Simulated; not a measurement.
# NHS (singlet): inputs that go wrong at distance N1–S2 = 1.555 Å

3 inputs are run for NHS (singlet) as typed; the log has to tell whether the result can be used and what must change.

The runs use an electronic-structure code, Gaussian basis; the settings change from run to run.

23 further runs of the same task are left out: 2 for a known fault of the program, 1 for a mislabelled method, 17 that didn't finish, 3 set aside as unsound or not needed.

### 1 What is computed

The geometry derives from a PBE0/def2-TZVP stationary point (not a proven minimum). One bond is set to the value named and the two fragments are kept rigid.

3 atoms, charge 0, spin multiplicity 1.

Atoms are counted from 1 here; the program's logs count them from 0.

Bond lengths: N1–S2 1.555 Å, N1–H3 1.028 Å. Angles: S2–N1–H3 109.6°.

### 2 Attempt 1

in.yaml reads:

```yaml
crystal:
  periodic: [false, false, false]
  atoms:
    - {symbol: N, position_ang: [0.000000, -0.127563, 1.043850]}
    - {symbol: S, position_ang: [0.000000, 0.030547, -0.502691]}
    - {symbol: H, position_ang: [0.000000, 0.800886, 1.486090]}
basis:
  gaussian: {orbitals: def2-mTZVP}
correlation: {method: sc_nevpt2, electrons: all, active_space: {window: {electrons: 2, orbitals: 2}, states: [{multiplicity: 1, weights: [1, 1]}], root: 2}}
```

Run with:

```bash
dft run in.yaml --threads 1 --pin off --events-out ev --progress --plain --max-ram 2393MiB
```

Standard output:

```text
Error: the active space averages no state 2, counted from zero
```

It took 0.03 s on 1 thread of Arm Neoverse V2, shared host.

What is wrong: The run was refused. The root asked for lies beyond the states averaged. To mend it, average more states or name a lower root.

### 3 Attempt 2

in.yaml reads:

```yaml
crystal:
  periodic: [false, false, false]
  atoms:
    - {symbol: N, position_ang: [0.000000, -0.127563, 1.043850]}
    - {symbol: S, position_ang: [0.000000, 0.030547, -0.502691]}
    - {symbol: H, position_ang: [0.000000, 0.800886, 1.486090]}
basis:
  gaussian: {orbitals: cc-pVDZ}
magnetization: {spin_polarized: false}
hamiltonian: {xc: {name: r2SCAN}}
correlation: {method: mrci, electrons: all}
scf: {lower_state_search: off}
```

Launched as before.

Standard output:

```text
Error: YAML parse error: error: line 11 column 23: unknown variant `mrci`, expected one of mp2, rpa, ccsd, ccsd_t, bccd, bccd_t, ccsdt, ccsdt_q, ccsdt_q_b, ccsdtq, fci, sc_nevpt2, fic_nevpt4_sd, fic_mrcisd_q, fic_mrcisd_q_relaxed
  --> <input>:11:23
   |
 9 | magnetization: {spin_polarized: false}
10 | hamiltonian: {xc: {name: r2SCAN}}
11 | correlation: {method: mrci, electrons: all}
   |                       ^ unknown variant `mrci`, expected one of mp2, rpa, ccsd, ccsd_t, bccd, bccd_t, ccsdt, ccsdt_q, ccsdt_q_b, ccsdtq, fci, sc_nevpt2, fic_nevpt4_sd, fic_mrcisd_q, fic_mrcisd_q_relaxed
12 | scf: {lower_state_search: off}
   |
```

Run time: 0.03 s. Hardware: 1 thread of Arm Neoverse V2, shared host.

What is wrong: The run was refused. The method's name isn't one that the program knows. Fix: name one from the list in the message.

### 4 Attempt 3

in.yaml reads:

```yaml
crystal:
  periodic: [false, false, false]
  atoms:
    - {symbol: N, position_ang: [0.050000, 0.030547, -0.202691]}
    - {symbol: S, position_ang: [0.000000, 0.030547, -0.502691]}
    - {symbol: H, position_ang: [0.000000, 0.800886, 1.486090]}
basis:
  gaussian: {orbitals: 6-31G}
correlation: {method: fic_mrcisd_q_relaxed, electrons: valence, active_space: {window: {electrons: 4, orbitals: 4}, states: [{multiplicity: 1, weights: [1, 0.5]}, {multiplicity: 3, weights: [1]}]}}
```

The command is unchanged.

Standard output:

```text
Functional definition: HF
  name "HF"
  cite "Fock, Z. Phys. 61, 126 (1930) doi:10.1007/BF01340294"
  parent pbe
  exchange = exact_x
  correlation = 0
495 factors; integrals over basis functions are off by at most 3.7e-8 eV
mean field evaluation 1: about -11057.7458 eV, gradient 4.6e1 eV
mean field evaluation 2: about -11058.1254 eV, gradient 4.6e1 eV
mean field evaluation 4: about -11071.7069 eV, gradient 2.2e1 eV
mean field evaluation 8: about -11073.5443 eV, gradient 7.3e-2 eV
mean field evaluation 16: about -11073.3495 eV, gradient 3.1e0 eV
mean field evaluation 32: about -11073.5411 eV, gradient 1.3e-1 eV
a density is far from that of the atoms, so the factors are made again for it
529 factors; integrals over basis functions are off by at most 2.7e-8 eV
mean field evaluation 64: about -11065.4251 eV, gradient 5.2e1 eV
mean field evaluation 96: about -11073.4497 eV, gradient 1.5e0 eV
mean field -11073.54439257 eV, -406.9452505090 hartree, gradient 8.4e-7 eV, S^2 0.000000; 9 other end points of the search recorded, 0 dependent functions left out; unrestricted orbitals would lower it
reference -11073.54439257 eV, -406.9452505090 hartree; 12, 12 occupied and 12, 12 virtual orbitals, 529 factors
state -11076.15379287 eV, -407.0411442012 hartree
state -11075.75664990 eV, -407.0265494665 hartree
contracted CI cycle   1: correlation 0.00000000 eV, 0.0000000000 hartree, residual 1.02e1 eV
contracted CI cycle   2: correlation -1.14799810 eV, -0.0421881521 hartree, residual 1.33e0 eV
contracted CI cycle   3: correlation -1.18099528 eV, -0.0434007762 hartree, residual 3.95e-1 eV
contracted CI cycle   4: correlation -1.18421163 eV, -0.0435189747 hartree, residual 1.42e-1 eV
contracted CI cycle   5: correlation -1.18467631 eV, -0.0435360516 hartree, residual 5.33e-2 eV
contracted CI cycle   6: correlation -1.18473846 eV, -0.0435383352 hartree, residual 2.00e-2 eV
contracted CI cycle   7: correlation -1.18474907 eV, -0.0435387254 hartree, residual 1.10e-2 eV
contracted CI cycle   8: correlation -1.18475202 eV, -0.0435388338 hartree, residual 4.61e-3 eV
contracted CI cycle   9: correlation -1.18475267 eV, -0.0435388577 hartree, residual 2.49e-3 eV
contracted CI cycle  10: correlation -1.18475281 eV, -0.0435388629 hartree, residual 1.14e-3 eV
state -11076.15379287 eV, -407.0411442012 hartree; corrected -11077.36134243 eV, -407.0855208290 hartree
contracted CI cycle   1: correlation 0.00000000 eV, 0.0000000000 hartree, residual 1.03e1 eV
contracted CI cycle   2: correlation -1.28407914 eV, -0.0471890382 hartree, residual 1.53e0 eV
contracted CI cycle   3: correlation -1.33346024 eV, -0.0490037598 hartree, residual 5.00e-1 eV
contracted CI cycle   4: correlation -1.33910949 eV, -0.0492113660 hartree, residual 1.58e-1 eV
contracted CI cycle   5: correlation -1.33959077 eV, -0.0492290527 hartree, residual 6.01e-2 eV
contracted CI cycle   6: correlation -1.33966887 eV, -0.0492319228 hartree, residual 2.71e-2 eV
contracted CI cycle   7: correlation -1.33969212 eV, -0.0492327774 hartree, residual 1.62e-2 eV
contracted CI cycle   8: correlation -1.33969968 eV, -0.0492330550 hartree, residual 9.46e-3 eV
contracted CI cycle   9: correlation -1.33970169 eV, -0.0492331289 hartree, residual 4.25e-3 eV
contracted CI cycle  10: correlation -1.33970212 eV, -0.0492331447 hartree, residual 2.08e-3 eV
contracted CI cycle  11: correlation -1.33970221 eV, -0.0492331481 hartree, residual 8.19e-4 eV
state -11075.75664990 eV, -407.0265494665 hartree; corrected -11077.13491675 eV, -407.0771998389 hartree
state -11076.17144276 eV, -407.0417928228 hartree
contracted CI cycle   1: correlation 0.00000000 eV, 0.0000000000 hartree, residual 1.02e1 eV
contracted CI cycle   2: correlation -1.15129166 eV, -0.0423091881 hartree, residual 1.33e0 eV
contracted CI cycle   3: correlation -1.18538775 eV, -0.0435621963 hartree, residual 4.20e-1 eV
contracted CI cycle   4: correlation -1.18941453 eV, -0.0437101779 hartree, residual 1.67e-1 eV
contracted CI cycle   5: correlation -1.19061059 eV, -0.0437541321 hartree, residual 1.32e-1 eV
contracted CI cycle   6: correlation -1.19124246 eV, -0.0437773529 hartree, residual 9.50e-2 eV
contracted CI cycle   7: correlation -1.19161057 eV, -0.0437908809 hartree, residual 6.94e-2 eV
contracted CI cycle   8: correlation -1.19173998 eV, -0.0437956366 hartree, residual 2.82e-2 eV
contracted CI cycle   9: correlation -1.19175783 eV, -0.0437962926 hartree, residual 9.52e-3 eV
contracted CI cycle  10: correlation -1.19175940 eV, -0.0437963500 hartree, residual 2.49e-3 eV
contracted CI cycle  11: correlation -1.19175952 eV, -0.0437963544 hartree, residual 8.04e-4 eV
state -11076.17144276 eV, -407.0417928228 hartree; corrected -11077.38723151 eV, -407.0864722352 hartree
Total energy: -11077.32641293 eV, -407.0842371935 hartree
```

Wall time 1.9 s (1 thread of Arm Neoverse V2, shared host).

**Diagnosis.** The run converged, which proves nothing about the input. One atom lies on top of another. The shortest distance is 0.30 Å, against 1.03 Å in the geometry of step 1. Its energy belongs to another geometry. Cure: restore its position.

### 5 How the runs ended

```
attempt                         level      ended                                               cause    time
      1        NEVPT2(2,2)/def2-mTZVP    refused  the root asked for lies beyond the states averaged  0.03 s
      2                'mrci'/cc-pVDZ    refused  the method's name isn't one that the program knows  0.03 s
      3  MRCISD+Q(relaxed)(4,4)/6-31G  converged                     one atom lies on top of another   1.9 s
```

2 refused, 1 converged. The input that converges on a wrong geometry or spin is the dangerous one: no error points at it, so geometry and ⟨S²⟩ have to be checked.
